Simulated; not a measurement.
System: rock-salt RbI. Method: HSE06 (PAW).

Settings: plane-wave cutoff 460 eV, 6×6×6 k mesh, Fermi–Dirac smearing 0.01 eV, scalar-relativistic PAW data made under PBE.

The volume scan:

| V (Å³/atom) | E − E_lowest (meV/atom) | P (GPa) |
|---|---|---|
| 48.748 | 5.40 | 0.648 |
| 50.299 | 1.02 | 0.268 |
| 51.351 | 0.00 | 0.047 |
| 52.878 | 0.91 | -0.229 |
| 54.168 | 3.57 | -0.427 |

Question: Estimate the bulk modulus from the pressures at 50.299 and 52.878 Å³/atom, and compare it with a fit to all energies.

Answer: B = −V dP/dV. Between V = 50.299 and 52.878 Å³/atom, dP/dV = (-0.229 − (0.268))/(52.878 − 50.299) = -0.193 GPa per Å³/atom; at the midpoint 51.588 Å³/atom this gives B ≈ 9.94 GPa. The third-order Birch–Murnaghan fit gives V0 = 51.593 Å³/atom, B0 = 9.91 GPa, B′ = 5.0, which lies within 1 % of that estimate.

Measured, for comparison: bulk modulus 13.1 GPa (4 K, zero-point motion not removed; as tabulated in Doll and Stoll (1998), arXiv:cond-mat/9801031); equilibrium volume per atom 47.89 Å³/atom (low temperature, zero-point motion not removed; as tabulated in Doll and Stoll (1998), arXiv:cond-mat/9801031). Computed (rounded) less measured: bulk modulus -24 %, equilibrium volume per atom +7.7 %.

Spin–orbit coupling is not included.

The computed numbers hold no vibrational or temperature effects.
